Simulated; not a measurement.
**Property card for TiOs**

TiOs (CsCl type, Pm-3m), a = 3.080 Å, b = 3.080 Å, c = 3.080 Å, α = 90.00°, β = 90.00°, γ = 90.00°.

Space group Pm-3m (No. 221), CsCl type; conventional cell a = b = c = 3.080 Å, α = β = γ = 90.00°.

Method: plane-wave PAW r²SCAN. Geometry: relaxed at this level of theory. Other levels are named where they apply.

### Cell and energy

```json
{
  "volume_per_atom": "14.61 Å³",
  "density": "13.53 g/cm³",
  "Formation energy from the elements (no fitted shifts)": "-78 kJ/mol of atoms"
}
```

### Electronic structure

```json
{
 "electronic_character": "metallic (no gap)",
 "Density of states at the Fermi level": "0.16 states/eV per atom (mean over ±0.08 eV)",
 "Gap with spin–orbit coupling": "none (metallic)"
}
```

### Mechanics

```json
{
  "Bulk modulus (Birch–Murnaghan fit)": "263 GPa",
  "Pressure derivative B′": "4.3"
}
```

### Charges

```json
{
  "bader_charges": "Os -1.53, Ti +1.53 e"
}
```

Measured values beside these (the calculation is for a static lattice, so differences also hold thermal and zero-point effects unless the basis says static lattice):

| quantity | measured | r²SCAN | basis and source |
|---|---|---|---|
| ΔH_f (eV/atom) | -0.71 | -0.81 | room temperature; 298 K; as given in Amanda Wang, Ryan Kingsbury, Matthew McDermott et al., Scientific Reports (2021), doi:10.1038/s41598-021-94550-5 |

The workflow started from an entry of the Crystallography Open Database (COD). Whether it is the stable phase at ambient conditions was not checked. The cell was relaxed with r²SCAN under the symmetry of its start; its stability against distortions is not shown here. No spin polarisation was allowed. The references are the lowest solids computed at this level, not always the standard phases. Scalar-relativistic: spin–orbit coupling is off unless named, which matters more the heavier the elements.

Potentials: the later of the program's two PAW sets.
